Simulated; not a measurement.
# AlNaH (doublet): one geometry, many settings at distance Al1–H3 = 4.461 Å

Aim: run AlNaH (doublet) at one geometry under a spread of methods and options, and see what each costs and gives.

The runs use an electronic-structure code, Gaussian basis; the settings change from run to run.

35 further runs of the same task are left out: 22 for a known fault of the program, 10 that didn't finish, 3 set aside as unsound or not needed.

## 1. The system

The geometry derives from a PBE0/def2-TZVP stationary point (not a proven minimum). One bond is set to the value named and the two fragments are kept rigid.

3 atoms, charge 0, spin multiplicity 2.

Atoms are counted from 1 here; the program's logs count them from 0.

No contacts short enough for the rule that draws bonds.

## 2. NEVPT4(SD)(1,6)/STO-3G

Input file in.yaml:

```yaml
crystal:
  periodic: [false, false, false]
  atoms:
    - {symbol: Al, position_ang: [0.000000, -0.142333, 1.287797]}
    - {symbol: Na, position_ang: [0.000000, 0.015724, -1.683735]}
    - {symbol: H, position_ang: [0.000000, 3.451489, 3.930706]}
basis:
  gaussian: {orbitals: STO-3G, point_charges: [{charge: 0.50, position_ang: [3.000, -0.592, -0.642]}]}
magnetization: {spin_polarized: false, initial_magnetization: 1}
correlation: {method: fic_nevpt4_sd, electrons: outside_noble_gas, active_space: {window: {electrons: 1, orbitals: 6}}}
scf: {lower_state_search: light}
```

Command:

```
dft run in.yaml --threads 1 --pin off --events-out ev --progress --plain --max-ram 2393MiB
```

Output:

```text
Functional definition: HF
  name "HF"
  cite "Fock, Z. Phys. 61, 126 (1930) doi:10.1007/BF01340294"
  parent pbe
  exchange = exact_x
  correlation = 0
183 factors; integrals over basis functions are off by at most 1.1e-4 eV
mean field evaluation 1: about -10854.2233 eV, gradient 6.8e0 eV
mean field evaluation 2: about -10854.2256 eV, gradient 6.8e0 eV
mean field evaluation 4: about -10854.7133 eV, gradient 4.0e0 eV
mean field evaluation 8: about -10857.8417 eV, gradient 4.2e0 eV
mean field evaluation 16: about -10857.9363 eV, gradient 1.5e-6 eV
mean field evaluation 32: about -10857.7571 eV, gradient 5.0e0 eV
mean field -10857.93627048 eV, -399.0217981665 hartree, gradient 1.5e-6 eV, S^2 0.750000; 1 other end points of the search recorded, 0 dependent functions left out
reference -10857.93627048 eV, -399.0217981665 hartree; 13, 12 occupied and 6, 7 virtual orbitals, 183 factors
state -10857.93627048 eV, -399.0217981665 hartree
state -10857.93627048 eV, -399.0217981665 hartree; corrected -10859.27661342 eV, -399.0710548610 hartree
WARN: 5 active orbitals are nearly empty or full. The corrections depend on them more than the energy does, and are more stable in an active space without them
Total energy: -10859.27661342 eV, -399.0710548610 hartree
```

Run time: 0.33 s. Hardware: 1 thread of AMD EPYC 7B13, shared host.

From the report: 6 determinants; active occupations 1.00, 0.00, 0.00, 0.00, 0.00, 0.00. The report marks this result as in doubt.

## 3. CASSCF(1,3)/def2-mTZVP

Input file in.yaml:

```yaml
crystal:
  periodic: [false, false, false]
  atoms:
    - {symbol: Al, position_ang: [0.000000, -0.142333, 1.287797]}
    - {symbol: Na, position_ang: [0.000000, 0.015724, -1.683735]}
    - {symbol: H, position_ang: [0.000000, 3.451489, 3.930706]}
basis:
  gaussian: {orbitals: def2-mTZVP}
magnetization: {spin_polarized: false, initial_magnetization: 1}
correlation: {active_space: {window: {electrons: 1, orbitals: 3}}}
output: {forces: true}
```

The command is unchanged.

Output, cut to the lines that bear on the results:

```text
Functional definition: HF
  name "HF"
  cite "Fock, Z. Phys. 61, 126 (1930) doi:10.1007/BF01340294"
  parent pbe
[...]
389 factors; integrals over basis functions are off by at most 2.5e-4 eV
[...]
mean field -10999.24281713 eV, -404.2147179749 hartree, gradient 5.6e-6 eV, S^2 0.750000; 10 other end points of the search recorded, 0 dependent functions left out
reference -10999.24281713 eV, -404.2147179749 hartree; 13, 12 occupied and 26, 27 virtual orbitals, 389 factors
state -10999.24281713 eV, -404.2147179749 hartree
[...]
Total energy: -10999.24281713 eV, -404.2147179749 hartree
Atom 0 at     0.000000    -0.142333     1.287797 Å, force    -0.000000    -0.036338     0.560819 eV/Å
Atom 1 at     0.000000     0.015724    -1.683735 Å, force     0.000000     0.031852    -0.562521 eV/Å
Atom 2 at     0.000000     3.451489     3.930706 Å, force     0.000000     0.004485     0.001702 eV/Å
Dipole moment:     0.000000     0.037896    -0.787844 e Å
```

It took 2.2 s on 1 thread of AMD EPYC 7B13, shared host.

From the report: 3 determinants; active occupations 1.00, 0.00, 0.00. With so small a space the active step adds no correlation: the energy is the mean field's.

## 4. CASSCF(3,5)/cc-pVDZ

Input file in.yaml:

```yaml
crystal:
  periodic: [false, false, false]
  atoms:
    - {symbol: Al, position_ang: [0.000000, -0.142333, 1.287797]}
    - {symbol: Na, position_ang: [0.000000, 0.015724, -1.683735]}
    - {symbol: H, position_ang: [0.000000, 3.451489, 3.930706]}
basis:
  gaussian: {orbitals: cc-pVDZ, fitting: {mean_field: def2-universal-jkfit}, point_charges: [{charge: 0.50, position_ang: [2.849, 0.593, 0.301]}]}
magnetization: {spin_polarized: false, initial_magnetization: 1}
correlation: {active_space: {window: {electrons: 3, orbitals: 5}, states: [{multiplicity: 2, weights: [1, 1, 1, 1]}]}}
scf: {lower_state_search: off}
```

Launched as before.

Output, cut to the lines that bear on the results:

```text
Functional definition: HF
  name "HF"
  cite "Fock, Z. Phys. 61, 126 (1930) doi:10.1007/BF01340294"
  parent pbe
[...]
258 factors; integrals over basis functions are off by at most 7.1e-1 eV
[...]
mean field -10999.65708166 eV, -404.2299419158 hartree, gradient 6.1e-7 eV, S^2 0.750000; 0 other end points of the search recorded, 0 dependent functions left out
reference -10999.65708166 eV, -404.2299419158 hartree; 13, 12 occupied and 28, 29 virtual orbitals, 258 factors
state -11000.28917618 eV, -404.2531709608 hartree
state -11000.06775147 eV, -404.2450337527 hartree
state -10999.83021015 eV, -404.2363042701 hartree
state -10999.66584350 eV, -404.2302639073 hartree
Total energy: -10999.96324532 eV, -404.2411932227 hartree
Checks for a lower state left out: stability, starts, cluster_reference, orbital_swaps, neighbouring_geometries, increment
```

Wall time 0.3 s (1 thread of AMD EPYC 7B13, shared host).

From the report: 50 determinants; active occupations (of the averaged states) 1.21, 1.00, 0.51, 0.25, 0.03.

## 5. CCSDT on UHF/def2-mTZVP

Input file in.yaml:

```yaml
crystal:
  periodic: [false, false, false]
  atoms:
    - {symbol: Al, position_ang: [0.000000, -0.142333, 1.287797]}
    - {symbol: Na, position_ang: [0.000000, 0.015724, -1.683735]}
    - {symbol: H, position_ang: [0.000000, 3.451489, 3.930706]}
basis:
  gaussian: {orbitals: def2-mTZVP}
magnetization: {spin_polarized: true, initial_magnetization: 1}
correlation: {method: ccsdt, electrons: outside_noble_gas}
accuracy: high
output: {forces: true}
```

Same command.

Output, cut to the lines that bear on the results:

```text
Functional definition: HF
  name "HF"
  cite "Fock, Z. Phys. 61, 126 (1930) doi:10.1007/BF01340294"
  parent pbe
[...]
651 factors; integrals over basis functions are off by at most 5.9e-9 eV
[...]
mean field -10999.58724692 eV, -404.2273755365 hartree, gradient 3.8e-8 eV, S^2 1.766178; 45 other end points of the search recorded, 0 dependent functions left out
determinant -10999.58724692 eV, -404.2273755365 hartree, with singles and doubles -11000.79168737 eV, -404.2716379066 hartree
determinant -10999.57863823 eV, -404.2270591727 hartree, with singles and doubles -11000.77799128 eV, -404.2711345846 hartree
determinant -10999.48714128 eV, -404.2236967219 hartree, with singles and doubles -11000.89970700 eV, -404.2756075546 hartree
determinant -10999.48406117 eV, -404.2235835301 hartree, with singles and doubles -11000.90025248 eV, -404.2756276006 hartree
[...]
determinant -10999.24342600 eV, -404.2147403506 hartree, with singles and doubles -11000.96836506 eV, -404.2781306918 hartree
[...]
10 core orbitals not correlated: weight in the atoms' cores, before any rotation towards them, 1.000 or more for the frozen orbitals, at most 0.000 for the correlated occupied ones
reference -10999.24342602 eV, -404.2147403511 hartree; 3, 2 occupied and 26, 27 virtual orbitals, 651 factors
second order -1.16143665 eV of doubles, -0.00000000 eV of singles
cycle   1  -1.47032249 eV  change   -3.1e-1 eV  update   8.9e-2
[...]
cycle  78  -1.78529119 eV  change   1.3e-10 eV  update  5.0e-10
[...]
Total energy: -11001.02871721 eV, -404.2803485922 hartree
Atom 0 at     0.000000    -0.142333     1.287797 Å, force    -0.000000    -0.020620     0.513933 eV/Å
Atom 1 at     0.000000     0.015724    -1.683735 Å, force     0.000000     0.026692    -0.509820 eV/Å
Atom 2 at     0.000000     3.451489     3.930706 Å, force     0.000000    -0.006071    -0.004113 eV/Å
Dipole moment:     0.000000     0.003032    -0.242670 e Å
```

Run time: 43 s. Hardware: 1 thread of AMD EPYC 7B13, shared host.

From the report: ⟨S²⟩ of the determinant 0.750 (pure doublet: 0.75); correlation -1.7853 eV; T1 0.044; largest double amplitude 0.18.

## 6. BCCD on UHF/6-31G*

in.yaml: that of step 5 with these lines changed.

```diff
@@ -7,6 +7,5 @@
 basis:
-  gaussian: {orbitals: def2-mTZVP}
+  gaussian: {orbitals: "6-31G*"}
 magnetization: {spin_polarized: true, initial_magnetization: 1}
-correlation: {method: ccsdt, electrons: outside_noble_gas}
-accuracy: high
+correlation: {method: bccd, electrons: all}
 output: {forces: true}
```

Launched as before.

Output, cut to the lines that bear on the results:

```text
Functional definition: HF
  name "HF"
  cite "Fock, Z. Phys. 61, 126 (1930) doi:10.1007/BF01340294"
  parent pbe
[...]
357 factors; integrals over basis functions are off by at most 8.7e-4 eV
[...]
mean field -10998.91954785 eV, -404.2028380482 hartree, gradient 7.4e-6 eV, S^2 1.764642; 44 other end points of the search recorded, 0 dependent functions left out
determinant -10998.91954785 eV, -404.2028380482 hartree, with singles and doubles -11000.67783150 eV, -404.2674537805 hartree
determinant -10998.91291621 eV, -404.2025943397 hartree, with singles and doubles -11000.66915421 eV, -404.2671348957 hartree
determinant -10998.86793719 eV, -404.2009413914 hartree, with singles and doubles -11000.81108690 eV, -404.2723508260 hartree
determinant -10998.75962151 eV, -404.1969608635 hartree, with singles and doubles -11000.83983780 eV, -404.2734074023 hartree
[...]
determinant -10998.67449459 eV, -404.1938325069 hartree, with singles and doubles -11000.44995986 eV, -404.2590796520 hartree
determinant -10998.57269812 eV, -404.1900915557 hartree, with singles and doubles -11000.88722641 eV, -404.2751489014 hartree
reference -10998.57269816 eV, -404.1900915571 hartree; 13, 12 occupied and 27, 28 virtual orbitals, 357 factors
second order -1.71676612 eV of doubles, -0.00000000 eV of singles
cycle   1  -2.31667461 eV  change   -2.1e-3 eV  update   9.0e-3
[...]
cycle  20  -2.31373887 eV  change   -2.0e-7 eV  update   2.9e-6
[...]
Total energy: -11000.88643703 eV, -404.2751198923 hartree
Atom 0 at     0.000000    -0.142333     1.287797 Å, force     0.000000    -0.016261     0.323737 eV/Å
Atom 1 at     0.000000     0.015724    -1.683735 Å, force     0.000000     0.018504    -0.320902 eV/Å
Atom 2 at     0.000000     3.451489     3.930706 Å, force     0.000000    -0.002243    -0.002836 eV/Å
Dipole moment:     0.000000     0.017208    -0.318258 e Å
```

It took 61 s on 1 thread of AMD EPYC 7B13, shared host.

From the report: ⟨S²⟩ of the determinant 0.750 (pure doublet: 0.75); correlation -2.3137 eV; largest double amplitude 0.12.

## 7. CCSD(T) on UHF/cc-pVDZ

in.yaml: that of step 6 with these lines changed.

```diff
@@ -7,5 +7,5 @@
 basis:
-  gaussian: {orbitals: "6-31G*"}
+  gaussian: {orbitals: cc-pVDZ}
 magnetization: {spin_polarized: true, initial_magnetization: 1}
-correlation: {method: bccd, electrons: all}
-output: {forces: true}
+correlation: {method: ccsd_t, electrons: all}
+accuracy: high
```

Launched as before.

Output, cut to the lines that bear on the results:

```text
Functional definition: HF
  name "HF"
  cite "Fock, Z. Phys. 61, 126 (1930) doi:10.1007/BF01340294"
  parent pbe
[...]
796 factors; integrals over basis functions are off by at most 3.1e-9 eV
[...]
mean field -10999.69518840 eV, -404.2313423125 hartree, gradient 2.4e-8 eV, S^2 1.766905; 46 other end points of the search recorded, 0 dependent functions left out
determinant -10999.69518840 eV, -404.2313423125 hartree, with singles and doubles -11001.41655811 eV, -404.2946014825 hartree
determinant -10999.68745567 eV, -404.2310581400 hartree, with singles and doubles -11001.40486772 eV, -404.2941718685 hartree
determinant -10999.67561107 eV, -404.2306228588 hartree, with singles and doubles -11001.50334261 eV, -404.2977907541 hartree
determinant -10999.65655392 eV, -404.2299225214 hartree, with singles and doubles -11001.48616871 eV, -404.2971596248 hartree
[...]
determinant -10999.48448558 eV, -404.2235991267 hartree, with singles and doubles -11001.20214484 eV, -404.2867219403 hartree
determinant -10999.48176988 eV, -404.2234993264 hartree, with singles and doubles -11001.19456162 eV, -404.2864432619 hartree
determinant -10999.47691234 eV, -404.2233208152 hartree, with singles and doubles -11001.18954787 eV, -404.2862590100 hartree
determinant -10999.46911391 eV, -404.2230342284 hartree, with singles and doubles -11001.18305307 eV, -404.2860203308 hartree
determinant -10999.33103419 eV, -404.2179598922 hartree, with singles and doubles -11001.56310497 eV, -404.2999869805 hartree
[...]
reference -10999.33103422 eV, -404.2179598931 hartree; 13, 12 occupied and 28, 29 virtual orbitals, 796 factors
second order -1.60638023 eV of doubles, -0.00000000 eV of singles
cycle   1  -2.23206848 eV  change    2.3e-6 eV  update   5.7e-5
[...]
cycle  39  -2.23206585 eV  change  -3.6e-11 eV  update   3.1e-9
perturbative correction -0.07099495 eV, -0.0026090162 hartree
Total energy: -11001.63409501 eV, -404.3025958163 hartree
```

Run time: 91 s. Hardware: 1 thread of AMD EPYC 7B13, shared host.

From the report: ⟨S²⟩ of the determinant 0.750 (pure doublet: 0.75); correlation -2.3031 eV; T1 0.012; largest double amplitude 0.13.

## 8. The runs in one table

 † marks a result that the program doubts.

```tsv
level	correlated	functions	energy (eV)	time
NEVPT4(SD)(1,6)/STO-3G (beside a point charge) †	outside noble gas	19	-10859.2766	0.33 s
CASSCF(1,3)/def2-mTZVP		39	-10999.2428	2.2 s
CASSCF(3,5)/cc-pVDZ (mean of several states, beside a point charge)		41	-10999.9632	0.3 s
CCSDT on UHF/def2-mTZVP	outside noble gas	39	-11001.0287	43 s
BCCD on UHF/6-31G*	all	40	-11000.8864	61 s
CCSD(T) on UHF/cc-pVDZ	all	41	-11001.6341	91 s
```

## 9. Outcome

| quantity | value |
| --- | --- |
| runs | 6 |
| quickest | CASSCF(3,5)/cc-pVDZ (mean of several states, beside a point charge), 0.3 s |
| slowest | CCSD(T) on UHF/cc-pVDZ, 91 s |

**Reading.** Total energies in different bases, with other cores or another treatment of relativity can't be set against each other. CCSD(T) on UHF/cc-pVDZ took 303 times as long as CASSCF(3,5)/cc-pVDZ (mean of several states, beside a point charge); the jobs differ in more than the method.
